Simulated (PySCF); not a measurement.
# C₃H₃+: magnetic properties

Wanted: magnetic properties for C₃H₃+ (`c1c[cH+]1`).

Computed with PySCF 2.14.0 and routines of our own; the level stands in each step. Atoms count from 0.

**What is known from experiment.**

For mass-selected c-C₃H₂D⁺ ions in a 4 K trap, infrared/millimetre-wave double resonance gives ground-state rotational constants A₀ = 30747.25030 ± 0.00085, B₀ = 25465.51589 ± 0.00040 and C₀ = 13897.86084 ± 0.00023 MHz [1]. A calculation must use the masses of this isotopologue. The constants include zero-point vibrational averaging, so their precision far exceeds what a comparison with equilibrium constants can test.

Leak-out spectroscopy in the same trap places the band origin of the symmetric C–H stretch, ν₁, at 3168.565 cm⁻¹ [1]. This is an anharmonic fundamental; a harmonic frequency should lie higher, by roughly 100 cm⁻¹.

In the ν₁ = 1 state the constants are A = 30586.58 ± 0.69, B = 25421.40 ± 0.56 and C = 13859.82 ± 0.24 MHz, from a fit with the distortion constants held at their ground-state values [1]. They lie below the ground-state constants by 160.67, 44.12 and 38.04 MHz respectively, and these differences can be compared with calculated vibration–rotation corrections for ν₁.

Sources

[1] "High-resolution rovibrational and rotational spectroscopy of the singly deuterated cyclopropenyl cation, c-C3H2D+" (2023, doi:10.1039/d3fd00068k)

This is context; the session makes no direct comparison.

## 1. The system as given

6 atoms, charge 1, multiplicity 1; geometry from: GFN2-xTB.

## 2. Relaxing the molecule at PBE0-D3(BJ)/def2-SVP

The job: settings as JSON, then the geometry in Å.

```
{"job": {"xc": "PBE0", "basis": "def2-SVP", "d3": "d3bj", "grid": 1, "kind": "geom"}, "charge": 1, "multiplicity": 1}
C     -0.561381    -0.562418    -0.013037
C     -0.206094     0.768473     0.008684
C      0.769033    -0.204857     0.006810
H     -1.319329    -1.322083    -0.031666
H     -0.485154     1.804769     0.018902
H      1.806047    -0.481893     0.015029
```

Run with:

```sh
OMP_NUM_THREADS=1 python excited_run.py task.json out
```

This one command runs all jobs of the session in turn.

Standard output:

```text
step   0  E = -115.50436132  max force = 0.036449
step   1  E = -115.50435905  max force = 0.012324
step   2  E = -115.50522931  max force = 0.007584
step   3  E = -115.50576080  max force = 0.000245
step   4  E = -115.50576103  max force = 0.000016
optimisation converged
```

Wall time 5.5 s (1 thread of Arm Neoverse N1, shared host); peak memory 0.29 GiB.

Relaxation path:

| step | energy from step 0 (eV) | largest force component (eV/Å) |
| --- | --- | --- |
| 0 | 0.0000 | 1.8743 |
| 1 | 0.0001 | 0.6337 |
| 2 | -0.0236 | 0.3900 |
| 3 | -0.0381 | 0.0126 |
| 4 | -0.0381 | 0.0008 |

Close pairs (by a distance rule), those that changed most:

| bond | before (Å) | after (Å) | change (Å) |
| --- | --- | --- | --- |
| C1–H4 | 1.073 | 1.094 | +0.021 |
| C0–H3 | 1.073 | 1.094 | +0.021 |
| C2–H5 | 1.073 | 1.094 | +0.021 |
| C0–C2 | 1.378 | 1.364 | -0.014 |
| C1–C2 | 1.378 | 1.364 | -0.014 |
| C0–C1 | 1.378 | 1.364 | -0.014 |

The next job starts from the end point, and lists it.

| at the end point | value |
| --- | --- |
| point group (found at 0.08 Å tolerance) | D3h |
| rotational constants (GHz, main isotopes) | 30.605, 30.605, 15.303 |

## 3. Magnetic properties: GIAO B97-2/pcSseg-2

The job: settings as JSON, then the geometry in Å.

```
{"job": {"kind": "mag", "xc": "B97-2", "basis": "pcSseg-2"}, "charge": 1, "multiplicity": 1}
C     -0.397110    -0.679287    -0.011953
C     -0.389327     0.684512     0.004505
C      0.787897    -0.004293     0.009694
H     -0.949324    -1.623433    -0.029550
H     -0.930746     1.635031     0.009755
H      1.881752    -0.010726     0.022118
```

Method: GIAO B97-2/pcSseg-2 magnetisability, rotational g tensor and spin-rotation constants, non-relativistic, gas phase.

Standard output:

```text
coarse grid: 5120 points
cycle   1  E = -115.7293433142  dE =  7.594e-01  |g| = 1.400e-01  |ddm| = 1.698e+00
cycle   2  E = -115.7355979292  dE = -6.255e-03  |g| = 3.915e-02  |ddm| = 2.407e-01
cycle   3  E = -115.7358790561  dE = -2.811e-04  |g| = 1.600e-02  |ddm| = 6.869e-02
cycle   4  E = -115.7359408974  dE = -6.184e-05  |g| = 4.782e-03  |ddm| = 1.821e-02
cycle   5  E = -115.7359460550  dE = -5.158e-06  |g| = 2.653e-04  |ddm| = 4.236e-03
final grid: 49744 points
cycle   6  E = -115.7364339906  dE = -4.765e-05  |g| = 1.497e-03  |ddm| = 5.111e-02
cycle   7  E = -115.7364341767  dE = -1.861e-07  |g| = 1.224e-03  |ddm| = 2.632e-03
cycle   8  E = -115.7364345411  dE = -3.644e-07  |g| = 2.841e-04  |ddm| = 1.163e-03
cycle   9  E = -115.7364345529  dE = -1.181e-08  |g| = 1.769e-04  |ddm| = 2.774e-04
cycle  10  E = -115.7364345607  dE = -7.803e-09  |g| = 1.019e-05  |ddm| = 1.243e-04
cycle  11  E = -115.7364345607  dE = -1.947e-11  |g| = 4.386e-07  |ddm| = 6.809e-06
converged SCF energy = -115.7364345607

Magnetisability tensor (1e-30 J/T^2)
     -116.03       -0.07        5.97
       -0.07     -116.03        6.27
        5.97        6.27     -638.36
isotropic -290.14   principal values    -638.50   -115.96   -115.95
isotropic susceptibility -17.473 1e-6 cm^3/mol

Inertial axes            a          b          c
rot. const./GHz     30.6054    30.6048    15.3026
chi total            -6.983     -6.983    -38.451
chi diamagnetic     -68.133    -68.133   -109.023
chi paramagnetic     61.150     61.150     70.572
quadrupole/D A        3.007      3.007     -6.015
g nuclear            0.6643     0.6643     0.6643
g electronic        -0.8792    -0.8792    -0.5073
g total             -0.2149    -0.2149     0.1570

Spin-rotation constants (kHz, H = +C I.J)
atom  isotope        aa         bb         cc
  3     1H       -0.069     -0.069     -1.793
  4     1H       -0.069     -0.069     -1.793
  5     1H       -0.069     -0.069     -1.793
  0    13C*      16.276     16.714      0.954
* in the singly substituted isotopologue
```

Run time: 9.4 s. Hardware: 1 thread of Arm Neoverse N1, shared host; peak memory 0.55 GiB.

From this job:

| quantity | value |
| --- | --- |
| magnetisability | -290·10⁻³⁰ J/T² |
| molar susceptibility | -17.5·10⁻⁶ cm³/mol |
| rotational g (a, b, c) | -0.2149, -0.2149, 0.1570 |

## 4. Magnetic properties: GIAO BHandHLYP/pcSseg-2

The job, as its differences from that of step 3:

```diff
@@ -1,2 +1,2 @@
-{"job": {"kind": "mag", "xc": "B97-2", "basis": "pcSseg-2"}, "charge": 1, "multiplicity": 1}
+{"job": {"kind": "mag", "xc": "BHandHLYP", "basis": "pcSseg-2"}, "charge": 1, "multiplicity": 1}
 C     -0.397110    -0.679287    -0.011953
```

Method: GIAO BHandHLYP/pcSseg-2 magnetisability, rotational g tensor and spin-rotation constants, non-relativistic, gas phase.

Standard output:

```text
coarse grid: 5120 points
cycle   1  E = -115.6784779288  dE =  9.001e-01  |g| = 2.331e-01  |ddm| = 1.667e+00
cycle   2  E = -115.6979103540  dE = -1.943e-02  |g| = 1.048e-01  |ddm| = 2.728e-01
cycle   3  E = -115.7004811957  dE = -2.571e-03  |g| = 2.815e-02  |ddm| = 1.802e-01
cycle   4  E = -115.7006803676  dE = -1.992e-04  |g| = 2.773e-03  |ddm| = 1.555e-02
cycle   5  E = -115.7006821320  dE = -1.764e-06  |g| = 2.457e-04  |ddm| = 3.262e-03
final grid: 49744 points
cycle   6  E = -115.7050823952  dE = -1.731e-05  |g| = 1.487e-03  |ddm| = 1.635e-02
cycle   7  E = -115.7050827455  dE = -3.503e-07  |g| = 8.119e-04  |ddm| = 3.085e-03
cycle   8  E = -115.7050829046  dE = -1.591e-07  |g| = 1.151e-04  |ddm| = 9.210e-04
cycle   9  E = -115.7050829073  dE = -2.709e-09  |g| = 3.937e-05  |ddm| = 1.262e-04
cycle  10  E = -115.7050829077  dE = -3.312e-10  |g| = 1.500e-05  |ddm| = 3.847e-05
converged SCF energy = -115.7050829077

Magnetisability tensor (1e-30 J/T^2)
     -127.13       -0.07        5.94
       -0.07     -127.13        6.24
        5.94        6.24     -647.19
isotropic -300.48   principal values    -647.34   -127.06   -127.05
isotropic susceptibility -18.096 1e-6 cm^3/mol

Inertial axes            a          b          c
rot. const./GHz     30.6054    30.6048    15.3026
chi total            -7.652     -7.652    -38.984
chi diamagnetic     -68.397    -68.397   -109.192
chi paramagnetic     60.746     60.746     70.208
quadrupole/D A        3.061      3.061     -6.123
g nuclear            0.6643     0.6643     0.6643
g electronic        -0.8734    -0.8734    -0.5047
g total             -0.2091    -0.2091     0.1596

Spin-rotation constants (kHz, H = +C I.J)
atom  isotope        aa         bb         cc
  3     1H       -0.131     -0.131     -1.768
  4     1H       -0.131     -0.131     -1.768
  5     1H       -0.130     -0.130     -1.768
  0    13C*      16.269     16.991      0.870
* in the singly substituted isotopologue
```

It took 9.1 s on 1 thread of Arm Neoverse N1, shared host; peak memory 0.55 GiB.

From this job:

| quantity | value |
| --- | --- |
| magnetisability | -300·10⁻³⁰ J/T² |
| molar susceptibility | -18.1·10⁻⁶ cm³/mol |
| rotational g (a, b, c) | -0.2091, -0.2091, 0.1596 |

## 5. Magnetic properties: GIAO HSE06/pcSseg-2

The job, as its differences from that of step 4:

```diff
@@ -1,2 +1,2 @@
-{"job": {"kind": "mag", "xc": "BHandHLYP", "basis": "pcSseg-2"}, "charge": 1, "multiplicity": 1}
+{"job": {"kind": "mag", "xc": "HSE06", "basis": "pcSseg-2"}, "charge": 1, "multiplicity": 1}
 C     -0.397110    -0.679287    -0.011953
```

With the program's defaults for keys left out, this is: GIAO HSE06/pcSseg-2 magnetisability, rotational g tensor and spin-rotation constants, non-relativistic, gas phase.

Standard output:

```text
coarse grid: 5120 points
cycle   1  E = -115.6316144260  dE =  7.615e-01  |g| = 1.379e-01  |ddm| = 1.689e+00
cycle   2  E = -115.6375500965  dE = -5.936e-03  |g| = 3.493e-02  |ddm| = 2.326e-01
cycle   3  E = -115.6377750421  dE = -2.249e-04  |g| = 1.274e-02  |ddm| = 6.177e-02
cycle   4  E = -115.6378124636  dE = -3.742e-05  |g| = 4.855e-03  |ddm| = 1.699e-02
cycle   5  E = -115.6378179896  dE = -5.526e-06  |g| = 3.310e-04  |ddm| = 4.454e-03
final grid: 49744 points
cycle   6  E = -115.6398055429  dE = -4.831e-05  |g| = 3.106e-03  |ddm| = 3.103e-02
cycle   7  E = -115.6398058973  dE = -3.544e-07  |g| = 2.913e-03  |ddm| = 6.320e-03
cycle   8  E = -115.6398080509  dE = -2.154e-06  |g| = 3.696e-04  |ddm| = 2.766e-03
cycle   9  E = -115.6398080729  dE = -2.192e-08  |g| = 2.171e-04  |ddm| = 3.727e-04
cycle  10  E = -115.6398080845  dE = -1.166e-08  |g| = 1.386e-05  |ddm| = 1.424e-04
cycle  11  E = -115.6398080846  dE = -3.652e-11  |g| = 2.490e-07  |ddm| = 1.067e-05
converged SCF energy = -115.6398080846

Magnetisability tensor (1e-30 J/T^2)
     -112.71       -0.07        6.07
       -0.07     -112.71        6.37
        6.07        6.37     -643.72
isotropic -289.71   principal values    -643.86   -112.65   -112.64
isotropic susceptibility -17.447 1e-6 cm^3/mol

Inertial axes            a          b          c
rot. const./GHz     30.6054    30.6048    15.3026
chi total            -6.783     -6.783    -38.774
chi diamagnetic     -68.236    -68.236   -109.083
chi paramagnetic     61.453     61.453     70.308
quadrupole/D A        3.032      3.032     -6.064
g nuclear            0.6643     0.6643     0.6643
g electronic        -0.8836    -0.8836    -0.5054
g total             -0.2193    -0.2193     0.1589

Spin-rotation constants (kHz, H = +C I.J)
atom  isotope        aa         bb         cc
  3     1H       -0.055     -0.055     -1.788
  4     1H       -0.055     -0.055     -1.788
  5     1H       -0.055     -0.055     -1.788
  0    13C*      16.636     17.109      0.936
* in the singly substituted isotopologue
```

It took 17 s on 1 thread of Arm Neoverse N1, shared host; peak memory 0.54 GiB.

In short:

| quantity | value |
| --- | --- |
| magnetisability | -290·10⁻³⁰ J/T² |
| molar susceptibility | -17.4·10⁻⁶ cm³/mol |
| rotational g (a, b, c) | -0.2193, -0.2193, 0.1589 |

## 6. Magnetic properties: GIAO CAM-B3LYP/pcSseg-2

The job, as its differences from that of step 5:

```diff
@@ -1,2 +1,2 @@
-{"job": {"kind": "mag", "xc": "HSE06", "basis": "pcSseg-2"}, "charge": 1, "multiplicity": 1}
+{"job": {"kind": "mag", "xc": "CAM-B3LYP", "basis": "pcSseg-2"}, "charge": 1, "multiplicity": 1}
 C     -0.397110    -0.679287    -0.011953
```

With the program's defaults for keys left out, this is: GIAO CAM-B3LYP/pcSseg-2 magnetisability, rotational g tensor and spin-rotation constants, non-relativistic, gas phase.

Standard output:

```text
coarse grid: 5120 points
cycle   1  E = -115.6818328122  dE =  8.665e-01  |g| = 2.034e-01  |ddm| = 1.656e+00
cycle   2  E = -115.6966437971  dE = -1.481e-02  |g| = 9.727e-02  |ddm| = 2.716e-01
cycle   3  E = -115.6988069902  dE = -2.163e-03  |g| = 2.439e-02  |ddm| = 1.658e-01
cycle   4  E = -115.6989541175  dE = -1.471e-04  |g| = 2.700e-03  |ddm| = 1.739e-02
cycle   5  E = -115.6989558594  dE = -1.742e-06  |g| = 2.756e-04  |ddm| = 5.298e-03
final grid: 49744 points
cycle   6  E = -115.7050656985  dE = -2.937e-05  |g| = 2.024e-03  |ddm| = 1.713e-02
cycle   7  E = -115.7050663183  dE = -6.198e-07  |g| = 1.177e-03  |ddm| = 3.872e-03
cycle   8  E = -115.7050666476  dE = -3.293e-07  |g| = 1.538e-04  |ddm| = 1.308e-03
cycle   9  E = -115.7050666519  dE = -4.299e-09  |g| = 6.577e-05  |ddm| = 1.607e-04
cycle  10  E = -115.7050666529  dE = -9.321e-10  |g| = 2.143e-05  |ddm| = 6.014e-05
converged SCF energy = -115.7050666529

Magnetisability tensor (1e-30 J/T^2)
     -117.17       -0.07        6.07
       -0.07     -117.17        6.37
        6.07        6.37     -648.09
isotropic -294.14   principal values    -648.23   -117.10   -117.10
isotropic susceptibility -17.714 1e-6 cm^3/mol

Inertial axes            a          b          c
rot. const./GHz     30.6054    30.6048    15.3026
chi total            -7.052     -7.052    -39.037
chi diamagnetic     -68.449    -68.449   -109.319
chi paramagnetic     61.397     61.397     70.281
quadrupole/D A        3.019      3.019     -6.038
g nuclear            0.6643     0.6643     0.6643
g electronic        -0.8828    -0.8828    -0.5053
g total             -0.2185    -0.2185     0.1590

Spin-rotation constants (kHz, H = +C I.J)
atom  isotope        aa         bb         cc
  3     1H       -0.074     -0.074     -1.783
  4     1H       -0.074     -0.074     -1.783
  5     1H       -0.073     -0.073     -1.783
  0    13C*      16.962     17.407      0.912
* in the singly substituted isotopologue
```

It took 12 s on 1 thread of Arm Neoverse N1, shared host; peak memory 0.52 GiB.

From this job:

| quantity | value |
| --- | --- |
| magnetisability | -294·10⁻³⁰ J/T² |
| molar susceptibility | -17.7·10⁻⁶ cm³/mol |
| rotational g (a, b, c) | -0.2185, -0.2185, 0.1590 |

## 7. Magnetic properties: GIAO wB97X/pcSseg-2

The job, as its differences from that of step 6:

```diff
@@ -1,2 +1,2 @@
-{"job": {"kind": "mag", "xc": "CAM-B3LYP", "basis": "pcSseg-2"}, "charge": 1, "multiplicity": 1}
+{"job": {"kind": "mag", "xc": "wB97X", "basis": "pcSseg-2"}, "charge": 1, "multiplicity": 1}
 C     -0.397110    -0.679287    -0.011953
```

With the program's defaults for keys left out, this is: GIAO wB97X/pcSseg-2 magnetisability, rotational g tensor and spin-rotation constants, non-relativistic, gas phase.

Standard output:

```text
coarse grid: 5120 points
cycle   1  E = -115.7090844241  dE =  9.370e-01  |g| = 2.754e-01  |ddm| = 1.675e+00
cycle   2  E = -115.7358747302  dE = -2.679e-02  |g| = 1.248e-01  |ddm| = 3.620e-01
cycle   3  E = -115.7393639587  dE = -3.489e-03  |g| = 2.508e-02  |ddm| = 1.725e-01
cycle   4  E = -115.7395704201  dE = -2.065e-04  |g| = 3.548e-03  |ddm| = 3.933e-02
cycle   5  E = -115.7395751473  dE = -4.727e-06  |g| = 4.179e-04  |ddm| = 9.035e-03
final grid: 49744 points
cycle   6  E = -115.7433739017  dE = -8.640e-05  |g| = 2.398e-03  |ddm| = 4.575e-02
cycle   7  E = -115.7433750935  dE = -1.192e-06  |g| = 6.581e-04  |ddm| = 4.390e-03
cycle   8  E = -115.7433751965  dE = -1.030e-07  |g| = 2.722e-04  |ddm| = 1.004e-03
cycle   9  E = -115.7433752165  dE = -2.005e-08  |g| = 3.782e-05  |ddm| = 3.088e-04
cycle  10  E = -115.7433752172  dE = -6.414e-10  |g| = 2.297e-05  |ddm| = 8.585e-05
converged SCF energy = -115.7433752172

Magnetisability tensor (1e-30 J/T^2)
     -115.42       -0.07        6.08
       -0.07     -115.42        6.39
        6.08        6.39     -648.14
isotropic -292.99   principal values    -648.28   -115.35   -115.34
isotropic susceptibility -17.644 1e-6 cm^3/mol

Inertial axes            a          b          c
rot. const./GHz     30.6054    30.6048    15.3026
chi total            -6.946     -6.946    -39.041
chi diamagnetic     -68.235    -68.235   -109.076
chi paramagnetic     61.289     61.289     70.036
quadrupole/D A        3.035      3.035     -6.070
g nuclear            0.6643     0.6643     0.6643
g electronic        -0.8812    -0.8812    -0.5035
g total             -0.2169    -0.2169     0.1608

Spin-rotation constants (kHz, H = +C I.J)
atom  isotope        aa         bb         cc
  3     1H       -0.073     -0.073     -1.774
  4     1H       -0.073     -0.073     -1.774
  5     1H       -0.073     -0.073     -1.774
  0    13C*      16.612     17.031      0.855
* in the singly substituted isotopologue
```

Run time: 12 s. Hardware: 1 thread of Arm Neoverse N1, shared host; peak memory 0.52 GiB.

From this job:

| quantity | value |
| --- | --- |
| magnetisability | -293·10⁻³⁰ J/T² |
| molar susceptibility | -17.6·10⁻⁶ cm³/mol |
| rotational g (a, b, c) | -0.2169, -0.2169, 0.1608 |

## 8. Magnetic properties: GIAO wB97X-D/pcSseg-2

The job, as its differences from that of step 7:

```diff
@@ -1,2 +1,2 @@
-{"job": {"kind": "mag", "xc": "wB97X", "basis": "pcSseg-2"}, "charge": 1, "multiplicity": 1}
+{"job": {"kind": "mag", "xc": "wB97X-D", "basis": "pcSseg-2"}, "charge": 1, "multiplicity": 1}
 C     -0.397110    -0.679287    -0.011953
```

With the program's defaults for keys left out, this is: GIAO wB97X-D/pcSseg-2 magnetisability, rotational g tensor and spin-rotation constants, non-relativistic, gas phase.

Standard output:

```text
coarse grid: 5120 points
cycle   1  E = -115.7072750119  dE =  8.924e-01  |g| = 2.341e-01  |ddm| = 1.687e+00
cycle   2  E = -115.7271974811  dE = -1.992e-02  |g| = 1.043e-01  |ddm| = 3.351e-01
cycle   3  E = -115.7295979663  dE = -2.400e-03  |g| = 2.489e-02  |ddm| = 1.474e-01
cycle   4  E = -115.7297716995  dE = -1.737e-04  |g| = 3.413e-03  |ddm| = 3.630e-02
cycle   5  E = -115.7297750785  dE = -3.379e-06  |g| = 3.688e-04  |ddm| = 9.066e-03
final grid: 49744 points
cycle   6  E = -115.7309558677  dE = -9.737e-05  |g| = 2.593e-03  |ddm| = 3.951e-02
cycle   7  E = -115.7309570142  dE = -1.146e-06  |g| = 7.579e-04  |ddm| = 4.047e-03
cycle   8  E = -115.7309571245  dE = -1.103e-07  |g| = 3.588e-04  |ddm| = 1.155e-03
cycle   9  E = -115.7309571550  dE = -3.054e-08  |g| = 8.144e-05  |ddm| = 3.148e-04
cycle  10  E = -115.7309571565  dE = -1.529e-09  |g| = 2.389e-05  |ddm| = 8.330e-05
cycle  11  E = -115.7309571568  dE = -2.092e-10  |g| = 5.086e-06  |ddm| = 2.719e-05
converged SCF energy = -115.7309571568

Magnetisability tensor (1e-30 J/T^2)
     -113.41       -0.07        6.07
       -0.07     -113.41        6.37
        6.07        6.37     -644.56
isotropic -290.46   principal values    -644.71   -113.34   -113.34
isotropic susceptibility -17.492 1e-6 cm^3/mol

Inertial axes            a          b          c
rot. const./GHz     30.6054    30.6048    15.3026
chi total            -6.826     -6.826    -38.825
chi diamagnetic     -68.131    -68.131   -108.960
chi paramagnetic     61.306     61.306     70.135
quadrupole/D A        3.042      3.042     -6.084
g nuclear            0.6643     0.6643     0.6643
g electronic        -0.8815    -0.8814    -0.5042
g total             -0.2172    -0.2172     0.1601

Spin-rotation constants (kHz, H = +C I.J)
atom  isotope        aa         bb         cc
  3     1H       -0.062     -0.062     -1.780
  4     1H       -0.062     -0.062     -1.780
  5     1H       -0.062     -0.062     -1.780
  0    13C*      16.682     17.143      0.913
* in the singly substituted isotopologue
```

It took 13 s on 1 thread of Arm Neoverse N1, shared host; peak memory 0.52 GiB.

In short:

| quantity | value |
| --- | --- |
| magnetisability | -290·10⁻³⁰ J/T² |
| molar susceptibility | -17.5·10⁻⁶ cm³/mol |
| rotational g (a, b, c) | -0.2172, -0.2172, 0.1601 |

## 9. The levels compared

| level | ξ (10⁻³⁰ J/T²) | g(a) | g(b) | gap (eV) | functions | time |
| --- | --- | --- | --- | --- | --- | --- |
| GIAO B97-2/pcSseg-2 | -290 | -0.2149 | -0.2149 | 9.50 | 150 | 9.4 s |
| GIAO BHandHLYP/pcSseg-2 | -300 | -0.2091 | -0.2091 | 12.63 | 150 | 9.1 s |
| GIAO HSE06/pcSseg-2 | -290 | -0.2193 | -0.2193 | 9.05 | 150 | 17 s |
| GIAO CAM-B3LYP/pcSseg-2 | -294 | -0.2185 | -0.2185 | 12.57 | 150 | 12 s |
| GIAO wB97X/pcSseg-2 | -293 | -0.2169 | -0.2169 | 14.78 | 150 | 12 s |
| GIAO wB97X-D/pcSseg-2 | -290 | -0.2172 | -0.2172 | 13.72 | 150 | 13 s |

## 10. Results

```
                                            quantity                     value
                                         point group                       D3h
                rotational constants (main isotopes)   30.61, 30.60, 15.30 GHz
       magnetisability (step 3, GIAO B97-2/pcSseg-2)           -290·10⁻³⁰ J/T²
  molar susceptibility (step 3, GIAO B97-2/pcSseg-2)        -17.5·10⁻⁶ cm³/mol
rotational g (a, b, c) (step 3, GIAO B97-2/pcSseg-2)  -0.2149, -0.2149, 0.1570
                     magnetisability over the levels   -300 to -290·10⁻³⁰ J/T²
```

In words: Relaxing lowered the energy by 0.038 eV in 4 steps; the close pair that moved most is C1–H4, from 1.073 to 1.094 Å. For an ion, the motion of the centre of mass in the field is left out. The magnetisability spreads by 3.7 % over 6 levels, from GIAO BHandHLYP/pcSseg-2 (9.1 s) to GIAO HSE06/pcSseg-2 (17 s); the runs took 9.1 s to 17 s. Vibrational averaging and real surroundings are missing from these values.
